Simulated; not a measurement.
**AlC (doublet): one geometry, many settings**

Aim: run AlC (doublet) at one geometry under a spread of methods and options, and see what each costs and gives.

The runs use an electronic-structure code, Gaussian basis; the settings change from run to run.

14 further runs of the same task are left out: 4 that didn't finish, 10 set aside as unsound or not needed.

## 1. The system

The geometry is a PBE0/def2-TZVP stationary point (not a proven minimum) of the parent state, kept for this charge and spin.

2 atoms, charge 0, spin multiplicity 2.

Atoms are counted from 1 here; the program's logs count them from 0.

Bond lengths: Al1–C2 1.967 Å.

## 2. CASSCF(7,6)/cc-pVDZ

File in.yaml:

```yaml
crystal:
  periodic: [false, false, false]
  atoms:
    - {symbol: Al, position_ang: [0.000000, 0.000000, 0.000000]}
    - {symbol: C, position_ang: [0.000000, 0.000000, 1.966767]}
basis:
  gaussian: {orbitals: cc-pVDZ}
magnetization: {spin_polarized: false, initial_magnetization: 1}
correlation: {active_space: {window: {electrons: 7, orbitals: 6}}}
accuracy: high
```

Run with:

```
$ dft run in.yaml --threads 1 --pin off --events-out ev --progress --plain --max-ram 2393MiB
```

Log:

```text
Functional definition: HF
  name "HF"
  cite "Fock, Z. Phys. 61, 126 (1930) doi:10.1007/BF01340294"
  parent pbe
  exchange = exact_x
  correlation = 0
616 factors; integrals over basis functions are off by at most 3.2e-9 eV
mean field evaluation 1: about -7605.1444 eV, gradient 1.5e1 eV
mean field evaluation 2: about -7605.1469 eV, gradient 1.5e1 eV
mean field evaluation 4: about -7606.4548 eV, gradient 2.6e0 eV
mean field evaluation 8: about -7606.6534 eV, gradient 1.4e-1 eV
mean field evaluation 16: about -7606.7481 eV, gradient 8.5e-1 eV
mean field evaluation 32: about -7606.8878 eV, gradient 9.1e-1 eV
mean field evaluation 64: about -7606.6539 eV, gradient 5.8e-7 eV
mean field evaluation 96: about -7607.4407 eV, gradient 4.4e-2 eV
mean field evaluation 128: about -7607.0867 eV, gradient 1.4e-4 eV
mean field evaluation 160: about -7607.0867 eV, gradient 1.2e-2 eV
mean field -7607.44077249 eV, -279.5682918805 hartree, gradient 1.9e-8 eV, S^2 0.750000; 16 other end points of the search recorded, 0 dependent functions left out
reference -7607.44077249 eV, -279.5682918805 hartree; 10, 9 occupied and 22, 23 virtual orbitals, 616 factors
state -7608.99410746 eV, -279.6253758877 hartree
Total energy: -7608.99410746 eV, -279.6253758877 hartree
```

Wall time 2.7 s (1 thread of Arm Neoverse V1, shared host).

From the report: 300 determinants; active occupations 1.99, 1.72, 1.72, 1.00, 0.31, 0.25.

## 3. CISD/pcseg-2

File in.yaml:

```yaml
crystal:
  periodic: [false, false, false]
  atoms:
    - {symbol: Al, position_ang: [0.000000, 0.000000, 0.000000]}
    - {symbol: C, position_ang: [0.000000, 0.000000, 1.966767]}
basis:
  gaussian: {orbitals: pcseg-2}
magnetization: {spin_polarized: false, initial_magnetization: 1}
correlation: {active_space: {ras: {orbitals: [3, 1, 54], electrons: 7, max_holes: 2, max_particles: 2}, fixed_orbitals: true}}
```

The command is unchanged.

Log:

```text
Functional definition: HF
  name "HF"
  cite "Fock, Z. Phys. 61, 126 (1930) doi:10.1007/BF01340294"
  parent pbe
  exchange = exact_x
  correlation = 0
405 factors; integrals over basis functions are off by at most 9.8e-4 eV
mean field evaluation 1: about -7604.8045 eV, gradient 2.0e1 eV
mean field evaluation 2: about -7604.8085 eV, gradient 2.0e1 eV
mean field evaluation 4: about -7606.5139 eV, gradient 3.1e0 eV
mean field evaluation 8: about -7606.7889 eV, gradient 2.3e-1 eV
mean field evaluation 16: about -7606.8827 eV, gradient 1.2e0 eV
mean field evaluation 32: about -7607.6194 eV, gradient 2.1e-6 eV
mean field evaluation 64: about -7603.0692 eV, gradient 9.9e0 eV
mean field evaluation 96: about -7607.3857 eV, gradient 4.1e0 eV
mean field evaluation 128: about -7607.2499 eV, gradient 1.9e-4 eV
mean field evaluation 160: about -7603.3347 eV, gradient 2.5e1 eV
mean field -7607.61943968 eV, -279.5748577787 hartree, gradient 7.2e-7 eV, S^2 0.750000; 16 other end points of the search recorded, 0 dependent functions left out
reference -7607.61943968 eV, -279.5748577787 hartree; 10, 9 occupied and 54, 55 virtual orbitals, 405 factors
state -7612.00940952 eV, -279.7361861947 hartree
Total energy: -7612.00940952 eV, -279.7361861947 hartree
```

It took 3.6 s on 1 thread of Arm Neoverse V1, shared host.

From the report: 19,586 determinants.

## 4. CISD/cc-pVTZ

Edit in.yaml of step 3 so:

```diff
@@ -6,4 +6,7 @@
 basis:
-  gaussian: {orbitals: pcseg-2}
+  gaussian: {orbitals: cc-pVTZ}
 magnetization: {spin_polarized: false, initial_magnetization: 1}
+hamiltonian: {pseudopotentials: {relativity: none}}
 correlation: {active_space: {ras: {orbitals: [3, 1, 54], electrons: 7, max_holes: 2, max_particles: 2}, fixed_orbitals: true}}
+scf: {lower_state_search: off}
+output: {forces: true}
```

Same command.

Log:

```text
Functional definition: HF
  name "HF"
  cite "Fock, Z. Phys. 61, 126 (1930) doi:10.1007/BF01340294"
  parent pbe
  exchange = exact_x
  correlation = 0
these checks for a lower state are left out or cut short: starts, cluster_reference, orbital_swaps, neighbouring_geometries, increment
399 factors; integrals over basis functions are off by at most 1.5e-3 eV
mean field evaluation 1: about -7605.2306 eV, gradient 1.8e1 eV
mean field evaluation 2: about -7605.2855 eV, gradient 1.8e1 eV
mean field evaluation 4: about -7606.8309 eV, gradient 3.0e0 eV
mean field evaluation 8: about -7607.0633 eV, gradient 7.5e-1 eV
mean field evaluation 16: about -7607.0751 eV, gradient 2.7e-6 eV
mean field evaluation 32: about -7607.9078 eV, gradient 2.4e-2 eV
mean field -7607.90783237 eV, -279.5854560145 hartree, gradient 4.7e-7 eV, S^2 0.750000; 2 other end points of the search recorded, 0 dependent functions left out
reference -7607.90783237 eV, -279.5854560145 hartree; 10, 9 occupied and 54, 55 virtual orbitals, 399 factors
state -7612.46106681 eV, -279.7527842937 hartree
the calculation of the forces begins
Total energy: -7612.46106681 eV, -279.7527842937 hartree
Atom 0 at     0.000000     0.000000     0.000000 Å, force    -0.000000     0.000000    -1.889316 eV/Å
Atom 1 at     0.000000     0.000000     1.966767 Å, force     0.000000    -0.000000     1.889316 eV/Å
Dipole moment:     0.000000     0.000000    -0.194824 e Å
Checks for a lower state left out: starts, cluster_reference, orbital_swaps, neighbouring_geometries, increment
```

Run time: 6.5 s. Hardware: 1 thread of Arm Neoverse V1, shared host; peak memory 0.45 GiB.

From the report: 19,586 determinants.

## 5. CISD/cc-pVTZ

File in.yaml:

```yaml
crystal:
  periodic: [false, false, false]
  atoms:
    - {symbol: Al, position_ang: [0.000000, 0.000000, 0.000000]}
    - {symbol: C, position_ang: [0.000000, 0.000000, 1.966767]}
basis:
  gaussian: {orbitals: cc-pVTZ}
magnetization: {spin_polarized: false, initial_magnetization: 1}
correlation: {active_space: {ras: {orbitals: [9, 1, 54], electrons: 19, max_holes: 2, max_particles: 2}, fixed_orbitals: true}}
```

The command is unchanged.

Log:

```text
Functional definition: HF
  name "HF"
  cite "Fock, Z. Phys. 61, 126 (1930) doi:10.1007/BF01340294"
  parent pbe
  exchange = exact_x
  correlation = 0
399 factors; integrals over basis functions are off by at most 1.5e-3 eV
mean field evaluation 1: about -7605.2306 eV, gradient 1.8e1 eV
mean field evaluation 2: about -7605.2855 eV, gradient 1.8e1 eV
mean field evaluation 4: about -7606.8309 eV, gradient 3.0e0 eV
mean field evaluation 8: about -7607.0633 eV, gradient 7.5e-1 eV
mean field evaluation 16: about -7607.0751 eV, gradient 2.7e-6 eV
mean field evaluation 32: about -7607.9078 eV, gradient 2.4e-2 eV
mean field evaluation 64: about -7607.0751 eV, gradient 9.3e-4 eV
mean field evaluation 96: about -7607.8980 eV, gradient 6.1e-1 eV
mean field evaluation 128: about -7607.0751 eV, gradient 2.6e-6 eV
mean field evaluation 160: about -7607.7269 eV, gradient 1.7e0 eV
mean field evaluation 192: about -7607.9048 eV, gradient 2.3e-1 eV
mean field evaluation 224: about -7607.5386 eV, gradient 8.4e-4 eV
mean field evaluation 256: about -7607.0750 eV, gradient 6.1e-2 eV
mean field evaluation 288: about -7607.8453 eV, gradient 6.8e-1 eV
mean field -7607.90783237 eV, -279.5854560145 hartree, gradient 4.8e-7 eV, S^2 0.750000; 17 other end points of the search recorded, 0 dependent functions left out
reference -7607.90783237 eV, -279.5854560145 hartree; 10, 9 occupied and 54, 55 virtual orbitals, 399 factors
state -7614.25963428 eV, -279.8188804294 hartree
Total energy: -7614.25963428 eV, -279.8188804294 hartree
```

Wall time 51 s (1 thread of Arm Neoverse V1, shared host); peak memory 0.26 GiB.

From the report: 163,115 determinants.

## 6. The runs in one table

```tsv
level	correlated	functions	energy (eV)	time
CASSCF(7,6)/cc-pVDZ		32	-7608.9941	2.7 s
CISD/pcseg-2	outside noble gas	64	-7612.0094	3.6 s
CISD/cc-pVTZ	outside noble gas	64	-7612.4611	6.5 s
CISD/cc-pVTZ	all	64	-7614.2596	51 s
```

## 7. Outcome

```
quantity                       value
    runs                           4
quickest  CASSCF(7,6)/cc-pVDZ, 2.7 s
 slowest          CISD/cc-pVTZ, 51 s
```

Total energies in different bases, with other cores or another treatment of relativity can't be set against each other. 
